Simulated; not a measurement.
# AlS (doublet): from Hartree-Fock to the top rungs at distance Al1–S2 = 6.736 Å, 6-31G

How much of the correlation energy of AlS (doublet) does each wave-function method recover here?

Program: an electronic-structure code, Gaussian basis. Level of theory: 6-31G, core rule «outside noble gas», up to 10 orbitals frozen. These are calculated values, not measurements.

The runs, in order: UHF; CCSD(T) on UHF; BCCD(T) on ROHF; CISD; CCSDT(Q) on UHF; CISDTQ; CCSDTQ on ROHF; CCSDTQ on UHF; CASSCF and MRCISD+Q, 3 electrons in 3 orbitals; CASSCF and NEVPT2, 3 electrons in 3 orbitals; CASSCF and MRCISD+Q, 9 electrons in 8 orbitals; CASSCF and NEVPT2, 9 electrons in 8 orbitals; Full CI.

28 further runs of the same task are left out: 2 for a known fault of the program, 25 that didn't finish, 1 set aside as unsound or not needed.

### Step 1. The geometry

The geometry derives from a PBE0/def2-TZVP stationary point (not a proven minimum). One bond is set to the value named and the two fragments are kept rigid.

2 atoms, charge 0, spin multiplicity 2.

Atoms are counted from 1 here; the program's logs count them from 0.

No contacts short enough for the rule that draws bonds.

In the tables R marks a restricted open-shell determinant and U an unrestricted one; 'pair' is the active space of 3 electrons in 3 orbitals; 'valence' is the active space of 9 electrons in 8 orbitals; energies count from the table's Hartree-Fock row.

### Step 2. UHF

The input, in.yaml:

```yaml
crystal:
  periodic: [false, false, false]
  atoms:
    - {symbol: Al, position_ang: [0.000000, 0.000000, 0.000000]}
    - {symbol: S, position_ang: [0.000000, 0.000000, 6.736000]}
basis:
  gaussian: {orbitals: 6-31G}
magnetization: {spin_polarized: true, initial_magnetization: 1}
hamiltonian: {xc: hf}
output: {orbitals: {seedname: orbitals}}
```

The run is started by

```sh
$ dft run in.yaml --threads 1 --pin off --events-out ev --progress --plain --max-ram 2393MiB
```

Standard output, shortened:

```text
Functional definition: HF
  name "HF"
  cite "Fock, Z. Phys. 61, 126 (1930) doi:10.1007/BF01340294"
  parent pbe
[...]
278 factors; integrals over basis functions are off by at most 2.1e-4 eV
[...]
mean field -17396.93941283 eV, -639.3257313525 hartree, gradient 2.7e-6 eV, S^2 1.751206; 27 other end points of the search recorded, 0 dependent functions left out
reference -17396.93941283 eV, -639.3257313525 hartree; 15, 14 occupied and 11, 12 virtual orbitals, 278 factors
Total energy: -17396.93941283 eV, -639.3257313525 hartree
```

Wall time 1.4 s (1 thread of INTEL XEON PLATINUM 8581C at 2.10GHz, shared host).

From the report: ⟨S²⟩ of the determinant 1.751 (pure doublet: 0.75). The determinant is far from a pure spin state, so its energy mixes those of several spin states (harmless only where they are near-degenerate, as at dissociation).

### Step 3. CCSD(T) on UHF

Changes to in.yaml since step 2:

```diff
@@ -8,3 +8,2 @@
 magnetization: {spin_polarized: true, initial_magnetization: 1}
-hamiltonian: {xc: hf}
-output: {orbitals: {seedname: orbitals}}
+correlation: {method: ccsd_t, electrons: outside_noble_gas}
```

Launched as before.

Standard output, shortened:

```text
Functional definition: HF
  name "HF"
  cite "Fock, Z. Phys. 61, 126 (1930) doi:10.1007/BF01340294"
  parent pbe
[...]
278 factors; integrals over basis functions are off by at most 2.1e-4 eV
[...]
mean field -17396.93941283 eV, -639.3257313525 hartree, gradient 1.8e-10 eV, S^2 1.751206; 46 other end points of the search recorded, 0 dependent functions left out
[...]
10 core orbitals not correlated: weight in the atoms' cores, before any rotation towards them, 1.000 or more for the frozen orbitals, at most 0.000 for the correlated occupied ones
reference -17396.93941283 eV, -639.3257313525 hartree; 5, 4 occupied and 11, 12 virtual orbitals, 278 factors
second order -0.94251254 eV of doubles, -0.00000000 eV of singles
cycle   1  -1.41963023 eV  change   -2.3e-6 eV  update   7.5e-6
perturbative correction -0.00803577 eV, -0.0002953090 hartree
Total energy: -17398.36707883 eV, -639.3781971103 hartree
```

Wall time 7 s (1 thread of INTEL XEON PLATINUM 8581C at 2.10GHz, shared host).

From the report: ⟨S²⟩ of the determinant 1.751 (pure doublet: 0.75); correlation -1.4277 eV; T1 0.006; largest double amplitude 0.11. The determinant is far from a pure spin state, so its energy mixes those of several spin states (harmless only where they are near-degenerate, as at dissociation).

### Step 4. BCCD(T) on ROHF

The input, in.yaml:

```yaml
crystal:
  periodic: [false, false, false]
  atoms:
    - {symbol: Al, position_ang: [0.000000, 0.000000, 0.000000]}
    - {symbol: S, position_ang: [0.000000, 0.000000, 6.736000]}
basis:
  gaussian: {orbitals: 6-31G}
magnetization: {spin_polarized: false, initial_magnetization: 1}
correlation: {method: bccd_t, electrons: outside_noble_gas}
```

Same command.

Standard output, shortened:

```text
Functional definition: HF
  name "HF"
  cite "Fock, Z. Phys. 61, 126 (1930) doi:10.1007/BF01340294"
  parent pbe
[...]
278 factors; integrals over basis functions are off by at most 2.1e-4 eV
[...]
mean field -17394.77153098 eV, -639.2460631640 hartree, gradient 3.0e-9 eV, S^2 0.750000; 29 other end points of the search recorded, 0 dependent functions left out
[...]
determinant -17394.77153098 eV, -639.2460631640 hartree, with singles and doubles -17396.80982633 eV, -639.3209691366 hartree
[...]
reference -17394.36318060 eV, -639.2310565642 hartree; 5, 4 occupied and 11, 12 virtual orbitals, 278 factors
second order -2.12012756 eV of doubles, -0.01189118 eV of singles
cycle   1  -4.22569933 eV  change   -2.4e-1 eV  update   1.2e-1
[...]
cycle  78  -3.99402117 eV  change   -2.0e-7 eV  update   5.0e-6
perturbative correction -0.00898689 eV, -0.0003302622 hartree
WARN: these amplitudes may be one of several solutions (largest doubles amplitude 0.11, level shift 2.70 eV)
Total energy: -17398.36618866 eV, -639.3781643972 hartree
```

Run time: 6.5 s. Hardware: 1 thread of INTEL XEON PLATINUM 8581C at 2.10GHz, shared host.

From the report: correlation -4.0030 eV; largest double amplitude 0.11. The report flags that the cluster equations may have other roots.

### Step 5. CISD

Changes to in.yaml since step 4:

```diff
@@ -8,2 +8,2 @@
 magnetization: {spin_polarized: false, initial_magnetization: 1}
-correlation: {method: bccd_t, electrons: outside_noble_gas}
+correlation: {active_space: {ras: {orbitals: [4, 1, 11], electrons: 9, max_holes: 2, max_particles: 2}, fixed_orbitals: true}}
```

Launched as before.

Standard output, shortened:

```text
Functional definition: HF
  name "HF"
  cite "Fock, Z. Phys. 61, 126 (1930) doi:10.1007/BF01340294"
  parent pbe
[...]
278 factors; integrals over basis functions are off by at most 2.1e-4 eV
[...]
mean field -17394.77153098 eV, -639.2460631640 hartree, gradient 3.0e-9 eV, S^2 0.750000; 26 other end points of the search recorded, 0 dependent functions left out
reference -17394.77153098 eV, -639.2460631640 hartree; 15, 14 occupied and 11, 12 virtual orbitals, 278 factors
state -17397.13365006 eV, -639.3328694389 hartree
Total energy: -17397.13365006 eV, -639.3328694389 hartree
```

It took 1.9 s on 1 thread of INTEL XEON PLATINUM 8581C at 2.10GHz, shared host.

From the report: 1,319 determinants.

### Step 6. CCSDT(Q) on UHF

The input, in.yaml:

```yaml
crystal:
  periodic: [false, false, false]
  atoms:
    - {symbol: Al, position_ang: [0.000000, 0.000000, 0.000000]}
    - {symbol: S, position_ang: [0.000000, 0.000000, 6.736000]}
basis:
  gaussian: {orbitals: 6-31G}
magnetization: {spin_polarized: true, initial_magnetization: 1}
correlation: {method: ccsdt_q, electrons: outside_noble_gas}
```

Same command.

Standard output, shortened:

```text
Functional definition: HF
  name "HF"
  cite "Fock, Z. Phys. 61, 126 (1930) doi:10.1007/BF01340294"
  parent pbe
[...]
466 factors; integrals over basis functions are off by at most 4.4e-8 eV
[...]
mean field -17396.93941682 eV, -639.3257314992 hartree, gradient 5.1e-10 eV, S^2 1.751206; 47 other end points of the search recorded, 0 dependent functions left out
[...]
reference -17396.93941682 eV, -639.3257314992 hartree; 5, 4 occupied and 11, 12 virtual orbitals, 466 factors
second order -0.94253326 eV of doubles, -0.00000000 eV of singles
cycle   1  -1.23692814 eV  change   -2.9e-1 eV  update   6.1e-2
[...]
cycle 177  -1.43122858 eV  change    1.0e-9 eV  update   1.1e-6
perturbative correction 0.00001874 eV, 0.0000006888 hartree
Total energy: -17398.37062666 eV, -639.3783274907 hartree
```

Run time: 17 s. Hardware: 1 thread of INTEL XEON PLATINUM 8581C at 2.10GHz, shared host.

From the report: ⟨S²⟩ of the determinant 1.751 (pure doublet: 0.75); correlation -1.4312 eV; T1 0.007; largest double amplitude 0.16. The determinant is far from a pure spin state, so its energy mixes those of several spin states (harmless only where they are near-degenerate, as at dissociation).

### Step 7. CISDTQ

The input, in.yaml:

```yaml
crystal:
  periodic: [false, false, false]
  atoms:
    - {symbol: Al, position_ang: [0.000000, 0.000000, 0.000000]}
    - {symbol: S, position_ang: [0.000000, 0.000000, 6.736000]}
basis:
  gaussian: {orbitals: 6-31G}
magnetization: {spin_polarized: false, initial_magnetization: 1}
correlation: {active_space: {ras: {orbitals: [4, 1, 11], electrons: 9, max_holes: 4, max_particles: 4}, fixed_orbitals: true}}
```

Launched as before.

Standard output, shortened:

```text
Functional definition: HF
  name "HF"
  cite "Fock, Z. Phys. 61, 126 (1930) doi:10.1007/BF01340294"
  parent pbe
[...]
278 factors; integrals over basis functions are off by at most 2.1e-4 eV
[...]
mean field -17394.77153098 eV, -639.2460631640 hartree, gradient 3.0e-9 eV, S^2 0.750000; 26 other end points of the search recorded, 0 dependent functions left out
reference -17394.77153098 eV, -639.2460631640 hartree; 15, 14 occupied and 11, 12 virtual orbitals, 278 factors
state -17398.33753783 eV, -639.3771114985 hartree
Total energy: -17398.33753783 eV, -639.3771114985 hartree
```

Run time: 9.5 s. Hardware: 1 thread of INTEL XEON PLATINUM 8581C at 2.10GHz, shared host.

From the report: 130,665 determinants.

### Step 8. CCSDTQ on ROHF

Changes to in.yaml since step 7:

```diff
@@ -8,2 +8,2 @@
 magnetization: {spin_polarized: false, initial_magnetization: 1}
-correlation: {active_space: {ras: {orbitals: [4, 1, 11], electrons: 9, max_holes: 4, max_particles: 4}, fixed_orbitals: true}}
+correlation: {method: ccsdtq, electrons: outside_noble_gas}
```

The command is unchanged.

Standard output:

```text
Functional definition: HF
  name "HF"
  cite "Fock, Z. Phys. 61, 126 (1930) doi:10.1007/BF01340294"
  parent pbe
  exchange = exact_x
  correlation = 0
466 factors; integrals over basis functions are off by at most 4.4e-8 eV
mean field evaluation 1: about -17393.3491 eV, gradient 1.3e1 eV
mean field evaluation 2: about -17393.3491 eV, gradient 1.3e1 eV
mean field evaluation 4: about -17393.7476 eV, gradient 9.2e0 eV
mean field evaluation 8: about -17394.3923 eV, gradient 9.0e0 eV
mean field evaluation 16: about -17394.7637 eV, gradient 5.5e-6 eV
mean field evaluation 32: about -17394.7715 eV, gradient 2.2e-4 eV
mean field evaluation 64: about -17394.3632 eV, gradient 1.6e-5 eV
mean field evaluation 96: about -17394.7538 eV, gradient 2.9e-1 eV
mean field evaluation 128: about -17394.7565 eV, gradient 1.8e-1 eV
mean field evaluation 160: about -17394.7610 eV, gradient 8.9e-4 eV
mean field evaluation 192: about -17394.7546 eV, gradient 2.6e-1 eV
mean field evaluation 224: about -17394.7618 eV, gradient 7.0e-2 eV
mean field evaluation 256: about -17394.7725 eV, gradient 7.2e-2 eV
mean field evaluation 288: about -17394.7538 eV, gradient 2.9e-1 eV
mean field evaluation 320: about -17394.3221 eV, gradient 4.6e-1 eV
mean field evaluation 352: about -17394.3620 eV, gradient 4.7e-2 eV
mean field evaluation 384: about -17394.2310 eV, gradient 2.3e-1 eV
mean field evaluation 416: about -17394.3539 eV, gradient 1.3e-1 eV
mean field evaluation 448: about -17394.7640 eV, gradient 1.6e-2 eV
mean field evaluation 480: about -17394.1548 eV, gradient 1.5e0 eV
mean field evaluation 512: about -17394.0350 eV, gradient 5.9e0 eV
mean field evaluation 544: about -17394.0922 eV, gradient 2.4e-1 eV
mean field evaluation 576: about -17394.7459 eV, gradient 1.4e0 eV
mean field evaluation 608: about -17394.7539 eV, gradient 7.1e-2 eV
mean field evaluation 640: about -17394.1766 eV, gradient 5.4e-1 eV
mean field evaluation 672: about -17394.7759 eV, gradient 4.4e-1 eV
mean field evaluation 704: about -17394.7540 eV, gradient 7.3e-5 eV
mean field evaluation 736: about -17394.0636 eV, gradient 3.6e0 eV
mean field evaluation 768: about -17394.2301 eV, gradient 2.4e-4 eV
mean field evaluation 800: about -17394.6879 eV, gradient 2.9e0 eV
mean field evaluation 832: about -17394.7540 eV, gradient 3.5e-2 eV
mean field evaluation 864: about -17394.7661 eV, gradient 3.1e-1 eV
mean field evaluation 896: about -17394.2301 eV, gradient 3.3e-2 eV
mean field evaluation 928: about -17394.3929 eV, gradient 3.4e0 eV
mean field evaluation 960: about -17394.7606 eV, gradient 1.7e-1 eV
mean field evaluation 992: about -17394.4086 eV, gradient 3.0e0 eV
mean field evaluation 1024: about -17394.1503 eV, gradient 1.2e-4 eV
mean field evaluation 1056: about -17394.1074 eV, gradient 3.7e-2 eV
mean field evaluation 1088: about -17394.2376 eV, gradient 4.4e0 eV
mean field evaluation 1120: about -17394.7393 eV, gradient 1.0e0 eV
mean field evaluation 1152: about -17394.0998 eV, gradient 2.5e-1 eV
mean field evaluation 1184: about -17394.2301 eV, gradient 1.4e-3 eV
mean field evaluation 1216: about -17394.5865 eV, gradient 1.7e0 eV
mean field evaluation 1248: about -17394.4909 eV, gradient 2.7e0 eV
mean field evaluation 1280: about -17394.7552 eV, gradient 6.2e-1 eV
mean field evaluation 1312: about -17394.2916 eV, gradient 7.3e-1 eV
mean field evaluation 1344: about -17394.1035 eV, gradient 8.9e-1 eV
mean field evaluation 1376: about -17389.2622 eV, gradient 5.3e-4 eV
mean field evaluation 1408: about -17394.0080 eV, gradient 6.1e0 eV
mean field evaluation 1440: about -17394.7540 eV, gradient 1.5e-2 eV
mean field evaluation 1472: about -17393.8027 eV, gradient 8.5e0 eV
mean field evaluation 1504: about -17394.0183 eV, gradient 4.7e-1 eV
mean field evaluation 1536: about -17394.0187 eV, gradient 6.7e-5 eV
mean field -17394.77153444 eV, -639.2460632910 hartree, gradient 3.2e-9 eV, S^2 0.750000; 33 other end points of the search recorded, 0 dependent functions left out
[... 18 lines left out ...]
determinant -17394.77153444 eV, -639.2460632910 hartree, with singles and doubles -17396.80979129 eV, -639.3209678487 hartree
determinant -17394.76371658 eV, -639.2457759901 hartree, with singles and doubles -17396.82168998 eV, -639.3214051174 hartree
determinant -17394.76100287 eV, -639.2456762629 hartree, with singles and doubles -17396.81905539 eV, -639.3213082982 hartree
determinant -17394.75404419 eV, -639.2454205362 hartree, with singles and doubles -17396.81405909 eV, -639.3211246873 hartree
determinant -17394.75400073 eV, -639.2454189392 hartree, with singles and doubles -17396.81377124 eV, -639.3211141092 hartree
determinant -17394.36317673 eV, -639.2310564219 hartree, with singles and doubles -17397.15613350 eV, -639.3336956900 hartree
determinant -17394.29905371 eV, -639.2286999444 hartree, with singles and doubles -17396.76848163 eV, -639.3194497468 hartree
determinant -17394.25519986 eV, -639.2270883452 hartree, with singles and doubles -17396.99123143 eV, -639.3276356509 hartree
determinant -17394.23011104 eV, -639.2261663482 hartree, with singles and doubles -17396.72130818 eV, -639.3177161544 hartree
determinant -17394.15025474 eV, -639.2232316832 hartree, with singles and doubles -17396.15594949 eV, -639.2969396056 hartree
determinant -17394.10747057 eV, -639.2216593939 hartree, with singles and doubles -17396.18337880 eV, -639.2979476142 hartree
determinant -17394.10065005 eV, -639.2214087443 hartree, with singles and doubles -17396.25249377 eV, -639.3004875427 hartree
determinant -17394.01872339 eV, -639.2183979953 hartree, with singles and doubles -17396.16625119 eV, -639.2973181861 hartree
determinant -17394.77153444 eV, -639.2460632910 hartree, with singles and doubles -17396.83849940 eV, -639.3220228524 hartree
determinant -17394.76371658 eV, -639.2457759901 hartree, with singles and doubles -17396.83163275 eV, -639.3217705076 hartree
determinant -17394.76100287 eV, -639.2456762629 hartree, with singles and doubles -17396.82967262 eV, -639.3216984741 hartree
determinant -17394.75404419 eV, -639.2454205362 hartree, with singles and doubles -17396.82497401 eV, -639.3215258033 hartree
determinant -17394.75400073 eV, -639.2454189392 hartree, with singles and doubles -17396.82469551 eV, -639.3215155686 hartree
determinant -17394.36317673 eV, -639.2310564219 hartree, with singles and doubles -17398.34675445 eV, -639.3774502030 hartree
determinant -17392.56944484 eV, -639.1651379910 hartree, with singles and doubles -17397.37543603 eV, -639.3417549094 hartree
determinant -17392.56944484 eV, -639.1651379910 hartree, with singles and doubles -17398.35687580 eV, -639.3778221560 hartree
unrestricted determinant -17396.93941682 eV, -639.3257314992 hartree, S^2 1.7512
10 core orbitals not correlated: weight in the atoms' cores, before any rotation towards them, 1.000 or more for the frozen orbitals, at most 0.000 for the correlated occupied ones
[... 1 line left out ...]
second order -2.12015248 eV of doubles, -0.01189114 eV of singles
[... 299 lines left out ...]
the amplitudes didn't converge, or were refused; trying again from first-order amplitudes
[... 299 lines left out ...]
Error: not converged in 300 cycles: update norm 2.021e-2, energy change -9.927e-6 eV, smallest ratio of the change in the update to the step in singles and doubles: 1.8e-1
```

Wall time 5.8 min (1 thread of INTEL XEON PLATINUM 8581C at 2.10GHz, shared host); peak memory 0.42 GiB.

The run did not converge; it gives no energy for the table.

[end of part 1 of 2]

Hardware used for the timed runs behind this: one thread of Intel Xeon Platinum 8581C. The machines were shared with other jobs. The program was a development build.
